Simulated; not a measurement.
**CH6Si (singlet): correlated methods under varied settings at distance C1–H5 along a hydrogen transfer = 1.252 Å**

Aim: run CH6Si (singlet) at one geometry under a spread of methods and options, and see what each costs and gives.

Program: an electronic-structure code, Gaussian basis. Level of theory: the settings change from run to run. These are calculated values, not measurements.

2 further runs of the same task are left out: 2 that didn't finish.

## 1. What is computed

The geometry derives from fragments relaxed apart (PBE0/def2-TZVP) and kept rigid, so it is no stationary point. A hydrogen atom is moved between rigid fragments.

8 atoms, charge 0, spin multiplicity 1.

Atoms are counted from 1 here; the program's logs count them from 0.

Bond lengths: C1–H2 1.090 Å, C1–H3 1.090 Å, C1–H4 1.090 Å, C1–H5 1.252 Å, H5–Si6 1.657 Å, Si6–H7 1.526 Å, Si6–H8 1.526 Å. Angles: H2–C1–H3 109.5°, H2–C1–H4 109.5°, H2–C1–H5 109.5°, H3–C1–H4 109.5°, H3–C1–H5 109.5°, H4–C1–H5 109.5°, C1–H5–Si6 180.0°, H5–Si6–H7 113.7°, H5–Si6–H8 113.7°, H7–Si6–H8 91.2°.

## 2. NEVPT2(8,4)/STO-3G

Input file in.yaml:

```yaml
crystal:
  periodic: [false, false, false]
  atoms:
    - {symbol: C, position_ang: [-1.927942, 0.038195, -0.000001]}
    - {symbol: H, position_ang: [-2.291148, 1.065495, 0.000000]}
    - {symbol: H, position_ang: [-2.291148, -0.475456, 0.889668]}
    - {symbol: H, position_ang: [-2.291148, -0.475456, -0.889669]}
    - {symbol: H, position_ang: [-0.675942, 0.038195, 0.000000]}
    - {symbol: Si, position_ang: [0.981058, 0.038195, 0.000000]}
    - {symbol: H, position_ang: [1.593238, -0.836090, 1.090013]}
    - {symbol: H, position_ang: [1.593238, -0.836089, -1.090012]}
basis:
  gaussian: {orbitals: STO-3G}
correlation: {method: sc_nevpt2, electrons: outside_noble_gas, active_space: {window: {electrons: 8, orbitals: 4}}}
scf: {lower_state_search: off}
```

The run is started by

```
> dft run in.yaml --threads 1 --pin off --events-out ev --progress --plain --max-ram 2393MiB
```

Log:

```text
Functional definition: HF
  name "HF"
  cite "Fock, Z. Phys. 61, 126 (1930) doi:10.1007/BF01340294"
  parent pbe
  exchange = exact_x
  correlation = 0
these checks for a lower state are left out or cut short: stability, starts, cluster_reference, orbital_swaps, neighbouring_geometries, increment
237 factors; integrals over basis functions are off by at most 3.6e-5 eV
mean field evaluation 1: about -8879.5312 eV, gradient 9.6e0 eV
mean field evaluation 2: about -8879.5863 eV, gradient 9.5e0 eV
mean field evaluation 4: about -8880.0800 eV, gradient 4.8e-1 eV
mean field evaluation 8: about -8880.0813 eV, gradient 1.3e-6 eV
mean field -8880.08129826 eV, -326.3369685758 hartree, gradient 9.5e-7 eV, S^2 0.000000; 0 other end points of the search recorded, 0 dependent functions left out
reference -8880.08129826 eV, -326.3369685758 hartree; 13, 13 occupied and 7, 7 virtual orbitals, 237 factors
state -8880.08129826 eV, -326.3369685758 hartree
state -8880.08129826 eV, -326.3369685758 hartree; corrected -8882.56450172 eV, -326.4282246196 hartree
WARN: 4 active orbitals are nearly empty or full. The corrections depend on them more than the energy does, and are more stable in an active space without them
Total energy: -8882.56450172 eV, -326.4282246196 hartree
Checks for a lower state left out: stability, starts, cluster_reference, orbital_swaps, neighbouring_geometries, increment
```

Wall time 0.3 s (1 thread of Intel Xeon Platinum 8259CL at 2.50GHz, shared host).

From the report: 1 determinant; active occupations 2.00, 2.00, 2.00, 2.00. The report marks this result as in doubt.

## 3. CCSD on RHF/cc-pVDZ

Changes to in.yaml since step 2:

```diff
@@ -12,4 +12,5 @@
 basis:
-  gaussian: {orbitals: STO-3G}
-correlation: {method: sc_nevpt2, electrons: outside_noble_gas, active_space: {window: {electrons: 8, orbitals: 4}}}
-scf: {lower_state_search: off}
+  gaussian: {orbitals: cc-pVDZ, point_charges: [{charge: -1.00, position_ang: [6.353, -0.328, 0.394]}]}
+magnetization: {spin_polarized: false}
+correlation: {method: ccsd, electrons: outside_noble_gas}
+accuracy: high
```

The command is unchanged.

Log:

```text
Functional definition: HF
  name "HF"
  cite "Fock, Z. Phys. 61, 126 (1930) doi:10.1007/BF01340294"
  parent pbe
  exchange = exact_x
  correlation = 0
1436 factors; integrals over basis functions are off by at most 3.6e-9 eV
mean field evaluation 1: about -8982.5236 eV, gradient 2.1e1 eV
mean field evaluation 2: about -8982.5277 eV, gradient 2.1e1 eV
mean field evaluation 4: about -8984.1059 eV, gradient 2.3e0 eV
mean field evaluation 8: about -8984.1703 eV, gradient 1.2e-1 eV
mean field evaluation 16: about -8983.8253 eV, gradient 9.6e0 eV
mean field -8984.17067519 eV, -330.1621826235 hartree, gradient 4.9e-8 eV, S^2 0.000000; 0 other end points of the search recorded, 0 dependent functions left out; unrestricted orbitals would lower it
6 core orbitals not correlated: weight in the atoms' cores, before any rotation towards them, 1.000 or more for the frozen orbitals, at most 0.000 for the correlated occupied ones
reference -8984.17067519 eV, -330.1621826235 hartree; 7, 7 occupied and 49, 49 virtual orbitals, 1436 factors
second order -7.25479508 eV of doubles, -0.00000000 eV of singles
cycle   1  -8.17209997 eV  change   -9.2e-1 eV  update   7.9e-2
cycle   2  -8.52920507 eV  change   -3.6e-1 eV  update   3.0e-2
cycle   3  -8.57357539 eV  change   -4.4e-2 eV  update   1.3e-2
cycle   4  -8.57258274 eV  change    9.9e-4 eV  update   6.2e-3
cycle   5  -8.57234776 eV  change    2.3e-4 eV  update   3.0e-3
cycle   6  -8.57196293 eV  change    3.8e-4 eV  update   1.6e-3
cycle   7  -8.57199533 eV  change   -3.2e-5 eV  update   8.2e-4
cycle   8  -8.57214116 eV  change   -1.5e-4 eV  update   3.0e-4
cycle   9  -8.57211395 eV  change    2.7e-5 eV  update   9.8e-5
cycle  10  -8.57211614 eV  change   -2.2e-6 eV  update   3.3e-5
cycle  11  -8.57212452 eV  change   -8.4e-6 eV  update   1.1e-5
cycle  12  -8.57212033 eV  change    4.2e-6 eV  update   4.1e-6
cycle  13  -8.57211969 eV  change    6.5e-7 eV  update   1.5e-6
cycle  14  -8.57211832 eV  change    1.4e-6 eV  update   4.4e-7
cycle  15  -8.57211804 eV  change    2.8e-7 eV  update   1.5e-7
cycle  16  -8.57211800 eV  change    3.9e-8 eV  update   7.6e-8
cycle  17  -8.57211797 eV  change    3.1e-8 eV  update   3.9e-8
cycle  18  -8.57211797 eV  change    1.9e-9 eV  update   2.6e-8
cycle  19  -8.57211785 eV  change    1.2e-7 eV  update   1.3e-7
cycle  20  -8.57211781 eV  change    3.9e-8 eV  update   4.4e-8
cycle  21  -8.57211780 eV  change    1.4e-8 eV  update   1.3e-8
cycle  22  -8.57211779 eV  change    4.1e-9 eV  update   5.2e-9
cycle  23  -8.57211779 eV  change    2.9e-9 eV  update   1.8e-9
cycle  24  -8.57211779 eV  change   8.9e-10 eV  update   1.0e-9
Total energy: -8992.74279298 eV, -330.4772021420 hartree
```

Wall time 6.5 s (1 thread of Intel Xeon Platinum 8259CL at 2.50GHz, shared host); peak memory 0.26 GiB.

From the report: correlation -8.5721 eV; T1 0.015; largest double amplitude 0.10.

## 4. MP2 on RHF/6-31G*

Changes to in.yaml since step 3:

```diff
@@ -12,5 +12,4 @@
 basis:
-  gaussian: {orbitals: cc-pVDZ, point_charges: [{charge: -1.00, position_ang: [6.353, -0.328, 0.394]}]}
+  gaussian: {orbitals: "6-31G*"}
 magnetization: {spin_polarized: false}
-correlation: {method: ccsd, electrons: outside_noble_gas}
-accuracy: high
+correlation: {method: mp2, electrons: outside_noble_gas}
```

Same command.

Log:

```text
Functional definition: HF
  name "HF"
  cite "Fock, Z. Phys. 61, 126 (1930) doi:10.1007/BF01340294"
  parent pbe
  exchange = exact_x
  correlation = 0
499 factors; integrals over basis functions are off by at most 8.6e-4 eV
mean field evaluation 1: about -8982.4893 eV, gradient 1.7e1 eV
mean field evaluation 2: about -8982.4909 eV, gradient 1.7e1 eV
mean field evaluation 4: about -8983.5301 eV, gradient 2.1e0 eV
mean field evaluation 8: about -8983.5651 eV, gradient 4.7e-3 eV
mean field -8983.56512292 eV, -330.1399289881 hartree, gradient 7.7e-6 eV, S^2 0.000000; 0 other end points of the search recorded, 0 dependent functions left out; unrestricted orbitals would lower it
mean field evaluation 16: about -8983.6602 eV, gradient 1.0e-1 eV
6 core orbitals not correlated: weight in the atoms' cores, before any rotation towards them, 1.000 or more for the frozen orbitals, at most 0.000 for the correlated occupied ones
reference -8983.56512292 eV, -330.1399289881 hartree; 7, 7 occupied and 33, 33 virtual orbitals, 499 factors
second order -5.95262246 eV of doubles, -0.00000000 eV of singles
Total energy: -8989.51774538 eV, -330.3586838287 hartree
```

It took 0.48 s on 1 thread of Intel Xeon Platinum 8259CL at 2.50GHz, shared host.

## 5. CISD/cc-pVDZ

Changes to in.yaml since step 4:

```diff
@@ -12,4 +12,4 @@
 basis:
-  gaussian: {orbitals: "6-31G*"}
-magnetization: {spin_polarized: false}
-correlation: {method: mp2, electrons: outside_noble_gas}
+  gaussian: {orbitals: cc-pVDZ}
+correlation: {active_space: {ras: {orbitals: [7, 0, 49], electrons: 14, max_holes: 2, max_particles: 2}, fixed_orbitals: true}}
+output: {forces: true}
```

The command is unchanged.

Log:

```text
Functional definition: HF
  name "HF"
  cite "Fock, Z. Phys. 61, 126 (1930) doi:10.1007/BF01340294"
  parent pbe
  exchange = exact_x
  correlation = 0
572 factors; integrals over basis functions are off by at most 1.2e-3 eV
mean field evaluation 1: about -8982.7416 eV, gradient 2.0e1 eV
mean field evaluation 2: about -8982.7430 eV, gradient 2.0e1 eV
mean field evaluation 4: about -8984.1525 eV, gradient 2.3e0 eV
mean field evaluation 8: about -8984.2102 eV, gradient 1.3e-1 eV
mean field -8984.21068721 eV, -330.1636530381 hartree, gradient 1.6e-6 eV, S^2 0.000000; 0 other end points of the search recorded, 0 dependent functions left out
reference -8984.21068721 eV, -330.1636530381 hartree; 13, 13 occupied and 49, 49 virtual orbitals, 572 factors
state -8991.87887491 eV, -330.4454537385 hartree
the calculation of the forces begins
Total energy: -8991.87887491 eV, -330.4454537385 hartree
Atom 0 at    -1.927942     0.038195    -0.000001 Å, force     1.268665    -0.766398    -0.000000 eV/Å
Atom 1 at    -2.291148     1.065495     0.000000 Å, force     0.462108     0.430827     0.000000 eV/Å
Atom 2 at    -2.291148    -0.475456     0.889668 Å, force     0.081532    -0.201240     0.311855 eV/Å
Atom 3 at    -2.291148    -0.475456    -0.889669 Å, force     0.081532    -0.201240    -0.311855 eV/Å
Atom 4 at    -0.675942     0.038195     0.000000 Å, force    -4.151113     0.300367     0.000000 eV/Å
Atom 5 at     0.981058     0.038195     0.000000 Å, force     3.347239     0.919710    -0.000000 eV/Å
Atom 6 at     1.593238    -0.836090     1.090013 Å, force    -0.544981    -0.241013     0.128638 eV/Å
Atom 7 at     1.593238    -0.836089    -1.090012 Å, force    -0.544981    -0.241013    -0.128638 eV/Å
Dipole moment:    -0.405699    -0.052914    -0.000000 e Å
```

It took 14 s on 1 thread of Intel Xeon Platinum 8259CL at 2.50GHz, shared host; peak memory 0.39 GiB.

From the report: 84,724 determinants.

## 6. The runs in one table

 † marks a result that the program doubts.

| level | correlated | functions | energy (eV) | time |
| --- | --- | --- | --- | --- |
| NEVPT2(8,4)/STO-3G † | outside noble gas | 20 | -8882.5645 | 0.3 s |
| CCSD on RHF/cc-pVDZ (beside a point charge) | outside noble gas | 62 | -8992.7428 | 6.5 s |
| MP2 on RHF/6-31G* | outside noble gas | 46 | -8989.5177 | 0.48 s |
| CISD/cc-pVDZ | valence | 62 | -8991.8789 | 14 s |

## 7. What came out

| quantity | value |
| --- | --- |
| runs | 4 |
| quickest | NEVPT2(8,4)/STO-3G †, 0.3 s |
| slowest | CISD/cc-pVDZ, 14 s |

What this shows: Total energies in different bases, with other cores or another treatment of relativity can't be set against each other. CISD/cc-pVDZ took 45 times as long as NEVPT2(8,4)/STO-3G †; the jobs differ in more than the method.
